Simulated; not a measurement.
# LiB+ (doublet): one geometry, many settings at distance B1–Li2 = 3.885 Å

Aim: run LiB+ (doublet) at one geometry under a spread of methods and options, and see what each costs and gives.

Method: the settings change from run to run; program: unnamed code, Gaussian basis.

37 further runs of the same task are left out: 13 for a known fault of the program, 22 that didn't finish, 2 set aside as unsound or not needed. Runs told in other sessions of the task aren't counted.

### 1 The system

The geometry derives from a PBE0/def2-TZVP stationary point (not a proven minimum). One bond is set to the value named and the two fragments are kept rigid.

2 atoms, charge 1, spin multiplicity 2.

Atoms are counted from 1 here; the program's logs count them from 0.

No contacts short enough for the rule that draws bonds.

### 2 NEVPT4(SD)(5,3)/STO-3G

in.yaml

```yaml
crystal:
  periodic: [false, false, false]
  atoms:
    - {symbol: B, position_ang: [0.000000, 0.000000, 0.000000]}
    - {symbol: Li, position_ang: [0.000000, 0.000000, 3.885000]}
basis:
  gaussian: {orbitals: STO-3G}
total_charge: 1
magnetization: {spin_polarized: false, initial_magnetization: 1}
correlation: {method: fic_nevpt4_sd, electrons: all, active_space: {window: {electrons: 5, orbitals: 3}, states: [{multiplicity: 2, weights: [0.5, 0.5, 0.5]}], root: 1}}
```

Started as:

```sh
$ dft run in.yaml --threads 1 --pin off --events-out ev --progress --plain --max-ram 2393MiB
```

Output, cut to the lines that bear on the results:

```text
Functional definition: HF
  name "HF"
  cite "Fock, Z. Phys. 61, 126 (1930) doi:10.1007/BF01340294"
  parent pbe
[...]
143 factors; integrals over basis functions are off by at most 6.5e-8 eV
[...]
mean field -852.19275323 eV, -31.3175060442 hartree, gradient 8.3e-7 eV, S^2 0.750000; 9 other end points of the search recorded, 0 dependent functions left out
reference -852.19275323 eV, -31.3175060442 hartree; 4, 3 occupied and 6, 7 virtual orbitals, 143 factors
state -851.95915453 eV, -31.3089214505 hartree
state -842.60932970 eV, -30.9653217255 hartree
state -791.52838320 eV, -29.0881315654 hartree
state -851.95915453 eV, -31.3089214505 hartree; corrected -853.18113781 eV, -31.3538285077 hartree
state -842.60932970 eV, -30.9653217255 hartree; corrected -851.88405356 eV, -31.3061615404 hartree
state -791.52838320 eV, -29.0881315654 hartree; corrected -800.07696139 eV, -29.4022860196 hartree
WARN: the results are in doubt because a perturber of the state at -842.60932970 eV, -30.9653217255 hartree has the amplitude 0.92; its orbitals belong in the active space
[...]
Total energy: -851.88405356 eV, -31.3061615404 hartree
In doubt: a perturber of the state at -842.60932970 eV, -30.9653217255 hartree has the amplitude 0.92; its orbitals belong in the active space
In doubt: a perturber of the state at -791.52838320 eV, -29.0881315654 hartree has the amplitude 0.61; its orbitals belong in the active space
```

Wall time 0.27 s (1 thread of Arm Neoverse N1, shared host).

From the report: 3 determinants; active occupations (of the averaged states) 1.67, 1.67, 1.67. The program marks this result as in doubt; its last lines say why.

### 3 NEVPT2(3,10)/cc-pVDZ

in.yaml

```yaml
crystal:
  periodic: [false, false, false]
  atoms:
    - {symbol: B, position_ang: [0.000000, 0.000000, 0.000000]}
    - {symbol: Li, position_ang: [0.000000, 0.000000, 3.885000]}
basis:
  gaussian: {orbitals: cc-pVDZ}
total_charge: 1
magnetization: {spin_polarized: false, initial_magnetization: 1}
correlation: {method: sc_nevpt2, electrons: outside_noble_gas, active_space: {window: {electrons: 3, orbitals: 10}}}
```

The command is unchanged.

Output:

```text
Functional definition: HF
  name "HF"
  cite "Fock, Z. Phys. 61, 126 (1930) doi:10.1007/BF01340294"
  parent pbe
  exchange = exact_x
  correlation = 0
263 factors; integrals over basis functions are off by at most 4.9e-4 eV
mean field evaluation 1: about -864.4889 eV, gradient 4.4e0 eV
mean field evaluation 2: about -864.4895 eV, gradient 4.4e0 eV
mean field evaluation 4: about -864.6222 eV, gradient 8.9e-1 eV
mean field evaluation 8: about -864.6620 eV, gradient 1.1e-3 eV
mean field evaluation 16: about -864.3168 eV, gradient 4.2e-5 eV
mean field evaluation 32: about -864.6348 eV, gradient 5.3e-1 eV
mean field -864.66202636 eV, -31.7757433799 hartree, gradient 1.7e-6 eV, S^2 0.750000; 6 other end points of the search recorded, 0 dependent functions left out
reference -864.66202636 eV, -31.7757433799 hartree; 4, 3 occupied and 24, 25 virtual orbitals, 263 factors
state -866.35111087 eV, -31.8378160907 hartree
state -866.35111087 eV, -31.8378160907 hartree; corrected -866.37289837 eV, -31.8386167665 hartree
Total energy: -866.37289837 eV, -31.8386167665 hartree
```

Wall time 6.5 s (1 thread of Arm Neoverse N1, shared host).

From the report: 222 determinants; active occupations 1.88, 0.99, 0.05, 0.05, 0.01, 0.01, 0.00, 0.00, 0.00, 0.00.

### 4 BCCD(T) on UHF/cc-pVTZ-DK

in.yaml

```yaml
crystal:
  periodic: [false, false, false]
  atoms:
    - {symbol: B, position_ang: [0.000000, 0.000000, 0.000000]}
    - {symbol: Li, position_ang: [0.000000, 0.000000, 3.885000]}
basis:
  gaussian: {orbitals: cc-pVTZ-DK, point_charges: [{charge: 1.00, position_ang: [3.111, -0.652, 0.884]}]}
total_charge: 1
magnetization: {spin_polarized: true, initial_magnetization: 1}
correlation: {method: bccd_t, electrons: outside_noble_gas}
scf: {lower_state_search: off}
output: {forces: true}
```

Launched as before.

Output, cut to the lines that bear on the results:

```text
Functional definition: HF
  name "HF"
  cite "Fock, Z. Phys. 61, 126 (1930) doi:10.1007/BF01340294"
  parent pbe
[...]
353 factors; integrals over basis functions are off by at most 1.6e-3 eV
[...]
mean field -862.02318222 eV, -31.6787676463 hartree, gradient 5.3e-6 eV, S^2 0.760747; 0 other end points of the search recorded, 0 dependent functions left out
2 core orbitals not correlated: weight in the atoms' cores, before any rotation towards them, 1.000 or more for the frozen orbitals, at most 0.000 for the correlated occupied ones
reference -862.02318222 eV, -31.6787676463 hartree; 2, 1 occupied and 56, 57 virtual orbitals, 353 factors
second order -1.17176873 eV of doubles, -0.00000000 eV of singles
cycle   1  -1.48472342 eV  change   -3.1e-1 eV  update   6.0e-2
[...]
cycle  25  -1.72170248 eV  change    6.3e-8 eV  update   1.2e-7
perturbative correction -0.03695069 eV, -0.0013579127 hartree
[...]
Total energy: -863.78183539 eV, -31.7433969582 hartree
Relativity: scalar
Atom 0 at     0.000000     0.000000     0.000000 Å, force     0.265981    -0.055744     0.078191 eV/Å
Atom 1 at     0.000000     0.000000     3.885000 Å, force    -0.329794     0.069118     0.315521 eV/Å
Dipole moment:    -0.302203     0.063335     2.073770 e Å
Checks for a lower state left out: starts, cluster_reference, orbital_swaps, neighbouring_geometries, increment
```

Wall time 7.5 s (1 thread of Arm Neoverse N1, shared host); peak memory 0.28 GiB.

From the report: ⟨S²⟩ of the determinant 0.761 (pure doublet: 0.75); correlation -1.7587 eV; largest double amplitude 0.07.

### 5 CISD/def2-SVP

in.yaml

```yaml
crystal:
  periodic: [false, false, false]
  atoms:
    - {symbol: B, position_ang: [0.000000, 0.000000, 0.000000]}
    - {symbol: Li, position_ang: [0.000000, 0.000000, 3.885000]}
basis:
  gaussian: {orbitals: def2-SVP}
total_charge: 1
magnetization: {spin_polarized: false, initial_magnetization: 1}
correlation: {active_space: {ras: {orbitals: [3, 1, 19], electrons: 7, max_holes: 2, max_particles: 2}, fixed_orbitals: true}}
accuracy: high
output: {forces: true}
```

Launched as before.

Output, cut to the lines that bear on the results:

```text
Functional definition: HF
  name "HF"
  cite "Fock, Z. Phys. 61, 126 (1930) doi:10.1007/BF01340294"
  parent pbe
[...]
476 factors; integrals over basis functions are off by at most 3.1e-9 eV
[...]
mean field -863.77022084 eV, -31.7429701314 hartree, gradient 1.3e-8 eV, S^2 0.750000; 7 other end points of the search recorded, 0 dependent functions left out
reference -863.77022084 eV, -31.7429701314 hartree; 4, 3 occupied and 19, 20 virtual orbitals, 476 factors
state -865.46431758 eV, -31.8052270382 hartree
[...]
Total energy: -865.46431758 eV, -31.8052270382 hartree
Atom 0 at     0.000000     0.000000     0.000000 Å, force    -0.000000     0.000000     0.276954 eV/Å
Atom 1 at     0.000000     0.000000     3.885000 Å, force     0.000000    -0.000000    -0.276954 eV/Å
Dipole moment:    -0.000000    -0.000000     2.105200 e Å
```

It took 1.3 s on 1 thread of Arm Neoverse N1, shared host.

From the report: 2,769 determinants.

### 6 HF (ROHF)/def2-SVPD

in.yaml

```yaml
crystal:
  periodic: [false, false, false]
  atoms:
    - {symbol: B, position_ang: [0.000000, 0.000000, 0.000000]}
    - {symbol: Li, position_ang: [0.000000, 0.000000, 3.885000]}
basis:
  gaussian: {orbitals: def2-SVPD, point_charges: [{charge: -1.00, position_ang: [4.699, 0.379, -0.049]}]}
total_charge: 1
magnetization: {spin_polarized: false, initial_magnetization: 1}
hamiltonian: {xc: hf, pseudopotentials: {relativity: scalar}}
output: {forces: true, orbitals: {seedname: orbitals}}
```

Launched as before.

Output, cut to the lines that bear on the results:

```text
Functional definition: HF
  name "HF"
  cite "Fock, Z. Phys. 61, 126 (1930) doi:10.1007/BF01340294"
  parent pbe
[...]
366 factors; integrals over basis functions are off by at most 2.0e-4 eV
[...]
mean field -866.44166148 eV, -31.8411437642 hartree, gradient 1.0e-5 eV, S^2 0.750000; 2 other end points of the search recorded, 0 dependent functions left out
[...]
reference -866.44166148 eV, -31.8411437642 hartree; 4, 3 occupied and 28, 29 virtual orbitals, 366 factors
Total energy: -866.44166148 eV, -31.8411437642 hartree
Relativity: scalar
Atom 0 at     0.000000     0.000000     0.000000 Å, force     0.128188     0.010339     0.333491 eV/Å
Atom 1 at     0.000000     0.000000     3.885000 Å, force     0.243501     0.019640    -0.538686 eV/Å
Dipole moment:     0.128121     0.010334     2.044807 e Å
```

Wall time 0.36 s (1 thread of Arm Neoverse N1, shared host).

### 7 MP2 on UHF/def2-TZVP

in.yaml

```yaml
crystal:
  periodic: [false, false, false]
  atoms:
    - {symbol: B, position_ang: [0.000000, 0.000000, 0.000000]}
    - {symbol: Li, position_ang: [0.000000, 0.000000, 3.885000]}
basis:
  gaussian: {orbitals: def2-TZVP}
total_charge: 1
magnetization: {spin_polarized: true, initial_magnetization: 1}
correlation: {method: mp2, electrons: outside_noble_gas}
output: {forces: true}
```

Launched as before.

Output, cut to the lines that bear on the results:

```text
Functional definition: HF
  name "HF"
  cite "Fock, Z. Phys. 61, 126 (1930) doi:10.1007/BF01340294"
  parent pbe
[...]
342 factors; integrals over basis functions are off by at most 3.0e-4 eV
[...]
mean field -864.80265813 eV, -31.7809115018 hartree, gradient 2.0e-6 eV, S^2 0.760618; 10 other end points of the search recorded, 0 dependent functions left out
2 core orbitals not correlated: weight in the atoms' cores, before any rotation towards them, 1.000 or more for the frozen orbitals, at most 0.000 for the correlated occupied ones
reference -864.80265813 eV, -31.7809115018 hartree; 2, 1 occupied and 41, 42 virtual orbitals, 342 factors
second order -1.17588097 eV of doubles, -0.00000000 eV of singles
[...]
Total energy: -865.97853909 eV, -31.8241243303 hartree
Atom 0 at     0.000000     0.000000     0.000000 Å, force     0.000000    -0.000000     0.268989 eV/Å
Atom 1 at     0.000000     0.000000     3.885000 Å, force    -0.000000     0.000000    -0.268989 eV/Å
Dipole moment:    -0.000000     0.000000     2.102378 e Å
```

It took 0.79 s on 1 thread of Arm Neoverse N1, shared host.

From the report: ⟨S²⟩ of the determinant 0.761 (pure doublet: 0.75).

### 8 CCSDT on UHF/def2-SVP

in.yaml

```yaml
crystal:
  periodic: [false, false, false]
  atoms:
    - {symbol: B, position_ang: [0.000000, 0.000000, 0.000000]}
    - {symbol: Li, position_ang: [0.000000, 0.000000, 3.885000]}
basis:
  gaussian: {orbitals: def2-SVP}
total_charge: 1
magnetization: {spin_polarized: true, initial_magnetization: 1}
correlation: {method: ccsdt, electrons: outside_noble_gas}
```

Launched as before.

Output, cut to the lines that bear on the results:

```text
Functional definition: HF
  name "HF"
  cite "Fock, Z. Phys. 61, 126 (1930) doi:10.1007/BF01340294"
  parent pbe
[...]
434 factors; integrals over basis functions are off by at most 9.5e-8 eV
[...]
mean field -863.84510547 eV, -31.7457220907 hartree, gradient 7.9e-6 eV, S^2 0.756066; 17 other end points of the search recorded, 0 dependent functions left out
determinant -863.84510547 eV, -31.7457220907 hartree, with singles and doubles -865.41551762 eV, -31.8034336730 hartree
determinant -863.53658060 eV, -31.7343840110 hartree, with singles and doubles -865.07619581 eV, -31.7909638262 hartree
determinant -860.38896015 eV, -31.6187110930 hartree, with singles and doubles -862.10656553 eV, -31.6818319265 hartree
determinant -858.38843035 eV, -31.5451929786 hartree, with singles and doubles -861.51551759 eV, -31.6601113151 hartree
[...]
determinant -863.53658060 eV, -31.7343840110 hartree, with singles and doubles -865.06388878 eV, -31.7905115512 hartree
determinant -860.38896015 eV, -31.6187110930 hartree, with singles and doubles -862.09906931 eV, -31.6815564453 hartree
determinant -863.84510547 eV, -31.7457220907 hartree, with singles and doubles -865.38789295 eV, -31.8024184851 hartree
determinant -863.53658060 eV, -31.7343840110 hartree, with singles and doubles -865.06665517 eV, -31.7906132143 hartree
2 core orbitals not correlated: weight in the atoms' cores, before any rotation towards them, 1.000 or more for the frozen orbitals, at most 0.000 for the correlated occupied ones
reference -863.84510547 eV, -31.7457220907 hartree; 2, 1 occupied and 19, 20 virtual orbitals, 434 factors
second order -0.97262376 eV of doubles, -0.00000000 eV of singles
cycle   1  -1.29390012 eV  change   -3.2e-1 eV  update   6.2e-2
[...]
cycle  16  -1.57682654 eV  change    1.0e-7 eV  update   1.3e-7
Total energy: -865.42193201 eV, -31.8036693973 hartree
```

Wall time 2.2 s (1 thread of Arm Neoverse N1, shared host).

From the report: ⟨S²⟩ of the determinant 0.756 (pure doublet: 0.75); correlation -1.5768 eV; T1 0.019; largest double amplitude 0.10.

### 9 CCSD on UHF/pcseg-2

in.yaml

```yaml
crystal:
  periodic: [false, false, false]
  atoms:
    - {symbol: B, position_ang: [0.000000, 0.000000, 0.000000]}
    - {symbol: Li, position_ang: [0.000000, 0.000000, 3.885000]}
basis:
  gaussian: {orbitals: pcseg-2}
total_charge: 1
magnetization: {spin_polarized: true, initial_magnetization: 1}
correlation: {method: ccsd, electrons: outside_noble_gas}
scf: {lower_state_search: light}
```

The command is unchanged.

Output, cut to the lines that bear on the results:

```text
Functional definition: HF
  name "HF"
  cite "Fock, Z. Phys. 61, 126 (1930) doi:10.1007/BF01340294"
  parent pbe
[...]
336 factors; integrals over basis functions are off by at most 1.2e-3 eV
[...]
mean field -864.66587720 eV, -31.7758848957 hartree, gradient 1.3e-6 eV, S^2 0.757877; 11 other end points of the search recorded, 0 dependent functions left out
determinant -864.66587720 eV, -31.7758848957 hartree, with singles and doubles -866.38889694 eV, -31.8392047032 hartree
determinant -864.35140027 eV, -31.7643280814 hartree, with singles and doubles -866.06631091 eV, -31.8273498851 hartree
determinant -861.43285765 eV, -31.6570736184 hartree, with singles and doubles -863.22026544 eV, -31.7227596431 hartree
determinant -864.66587720 eV, -31.7758848957 hartree, with singles and doubles -866.33794147 eV, -31.8373321242 hartree
determinant -864.35140027 eV, -31.7643280814 hartree, with singles and doubles -866.02103412 eV, -31.8256859938 hartree
determinant -861.43285765 eV, -31.6570736184 hartree, with singles and doubles -863.19110995 eV, -31.7216881989 hartree
determinant -864.66587720 eV, -31.7758848957 hartree, with singles and doubles -866.33752627 eV, -31.8373168658 hartree
determinant -864.35140027 eV, -31.7643280814 hartree, with singles and doubles -866.02253646 eV, -31.8257412037 hartree
2 core orbitals not correlated: weight in the atoms' cores, before any rotation towards them, 1.000 or more for the frozen orbitals, at most 0.000 for the correlated occupied ones
reference -864.66587720 eV, -31.7758848957 hartree; 2, 1 occupied and 41, 42 virtual orbitals, 336 factors
second order -1.12838352 eV of doubles, -0.00000000 eV of singles
cycle   1  -1.67165590 eV  change   -6.8e-6 eV  update   2.2e-6
[...]
cycle   3  -1.67166065 eV  change   -2.1e-6 eV  update   6.3e-7
Total energy: -866.33753786 eV, -31.8373172915 hartree
```

Run time: 2.5 s. Hardware: 1 thread of Arm Neoverse N1, shared host.

From the report: ⟨S²⟩ of the determinant 0.758 (pure doublet: 0.75); correlation -1.6717 eV; T1 0.016; largest double amplitude 0.09.

### 10 FCI/STO-3G

in.yaml

```yaml
crystal:
  periodic: [false, false, false]
  atoms:
    - {symbol: B, position_ang: [0.000000, 0.000000, 0.000000]}
    - {symbol: Li, position_ang: [0.000000, 0.000000, 3.885000]}
basis:
  gaussian: {orbitals: STO-3G}
total_charge: 1
magnetization: {spin_polarized: false, initial_magnetization: 1}
correlation: {method: fci, electrons: valence}
scf: {lower_state_search: off}
```

The command is unchanged.

Output, cut to the lines that bear on the results:

```text
Functional definition: HF
  name "HF"
  cite "Fock, Z. Phys. 61, 126 (1930) doi:10.1007/BF01340294"
  parent pbe
[...]
143 factors; integrals over basis functions are off by at most 6.5e-8 eV
[...]
mean field -852.19275323 eV, -31.3175060442 hartree, gradient 8.3e-7 eV, S^2 0.750000; 0 other end points of the search recorded, 0 dependent functions left out
1 core orbitals not correlated: weight in the atoms' cores, before any rotation towards them, 1.000 or more for the frozen orbitals, at most 0.000 for the correlated occupied ones
reference -852.19275323 eV, -31.3175060442 hartree; 3, 2 occupied and 6, 7 virtual orbitals, 143 factors
state -853.50709115 eV, -31.3658070718 hartree
Total energy: -853.50709115 eV, -31.3658070718 hartree
Checks for a lower state left out: stability, starts, cluster_reference, orbital_swaps, neighbouring_geometries, increment
```

It took 0.45 s on 1 thread of Arm Neoverse N1, shared host.

From the report: 760 determinants, symmetry A1.

### 11 All runs side by side

 † marks a result that the program doubts.

| level | correlated | functions | energy (eV) | time |
| --- | --- | --- | --- | --- |
| NEVPT4(SD)(5,3)/STO-3G (excited root 1 of an average) † | all | 10 | -851.8841 | 0.27 s |
| NEVPT2(3,10)/cc-pVDZ | outside noble gas | 28 | -866.3729 | 6.5 s |
| BCCD(T) on UHF/cc-pVTZ-DK (beside a point charge) | outside noble gas | 60 | -863.7818 | 7.5 s |
| CISD/def2-SVP | all | 23 | -865.4643 | 1.3 s |
| HF (ROHF)/def2-SVPD (beside a point charge, relativity set) |  | 32 | -866.4417 | 0.36 s |
| MP2 on UHF/def2-TZVP | outside noble gas | 45 | -865.9785 | 0.79 s |
| CCSDT on UHF/def2-SVP | outside noble gas | 23 | -865.4219 | 2.2 s |
| CCSD on UHF/pcseg-2 | outside noble gas | 45 | -866.3375 | 2.5 s |
| FCI/STO-3G | valence | 10 | -853.5071 | 0.45 s |

### 12 Outcome

| quantity | value |
| --- | --- |
| runs | 9 |
| quickest | NEVPT4(SD)(5,3)/STO-3G (excited root 1 of an average) †, 0.27 s |
| slowest | BCCD(T) on UHF/cc-pVTZ-DK (beside a point charge), 7.5 s |

**Reading.** Total energies in different bases, with other cores or another treatment of relativity can't be set against each other. BCCD(T) on UHF/cc-pVTZ-DK (beside a point charge) took 28 times as long as NEVPT4(SD)(5,3)/STO-3G (excited root 1 of an average) †; the jobs differ in more than the method.
